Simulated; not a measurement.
Ag₂O:
Space group Pn-3m, origin choice 1 (No. 224); a = 4.812 Å, b = 4.812 Å, c = 4.812 Å, α = 90.00°, β = 90.00°, γ = 90.00°

```json
[
 {"atom": "Ag", "site": "4c", "symmetry": ".-3m", "x": "0.7500", "y": "0.7500", "z": "0.7500"},
 {"atom": "O", "site": "2a", "symmetry": "-43m", "x": "0.0000", "y": "0.0000", "z": "0.0000"}
]
```

Relaxed with PBE.

Q: Decompose the optical modes at the zone centre into irreducible representations, and say which are infrared and Raman allowed.

A: Point group m-3m: Γ_opt = A2u + Eu + 2T1u + T2g + T2u. Infrared: T1u. Raman: T2g.

Q: Assign frequencies (DFPT, plane-wave PAW PBE).

A: T2u 44, Eu 58, T1u 93, A2u 238, T2g 404, T1u 511 cm⁻¹.

The PBE relaxation kept the symmetry of its start; of distortions, only those at the zone centre were tested. The run is not spin-polarised. The measured gap is 1.20 eV (photoconductivity; temperature not stated; as given in Jiangang He, Cesare Franchini, Journal of Physics Condensed Matter (2017), arXiv:1706.08159), which this level misses. As this level gives no gap, phonon frequencies hold no LO–TO term and depend on the k-mesh and smearing (Fermi–Dirac, 0.1 eV here).

Potentials: the later of the program's two PAW sets.
